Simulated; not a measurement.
With DFT-r²SCAN with PAW potentials, MgS in the rock salt structure (Fm-3m) relaxes to a = 5.203 Å. Mg has 6 nearest neighbours from 2.60 Å (octahedral); S has 6 nearest neighbours from 2.60 Å (octahedral). Against the elements it lies at -1.68 eV/atom, with no fitted shifts.

It is gapped at this level: 3.46 eV (indirect). The valence maximum lies at Γ and the conduction minimum at X (3 equivalent valleys). The electron mass is 0.30, 0.30, 0.52 mₑ (principal values).

The bulk modulus is 79.8 GPa. The relaxed-ion elastic constants in GPa are C11 = 151, C12 = 44.1, C44 = 60.3. The elastic constants imply a Debye temperature near 588 K.

Measured, for comparison: a (Å) 5.188 [static lattice; 0 K; as given in Tamar Goldzak, Xiao Wang, Hong-Zhou Ye et al., The Journal of Chemical Physics (2022), arXiv:2208.04865] against 5.203; B₀ (GPa) 81.0 [static lattice; 0 K; as given in Tamar Goldzak, Xiao Wang, Hong-Zhou Ye et al., The Journal of Chemical Physics (2022), arXiv:2208.04865] against 79.8; ΔH_f (eV/atom) -1.79 [room temperature; 298 K; as given in Yubo Zhang, Daniil A. Kitchaev, Julia Yang et al., npj Computational Materials (2018), doi:10.1038/s41524-018-0065-z] against -1.68. The calculation is for a static lattice.

The cell was relaxed with r²SCAN under the symmetry of its start. The references are the lowest solids computed at this level, not always the standard phases.

Potentials: the later of the program's two PAW sets.
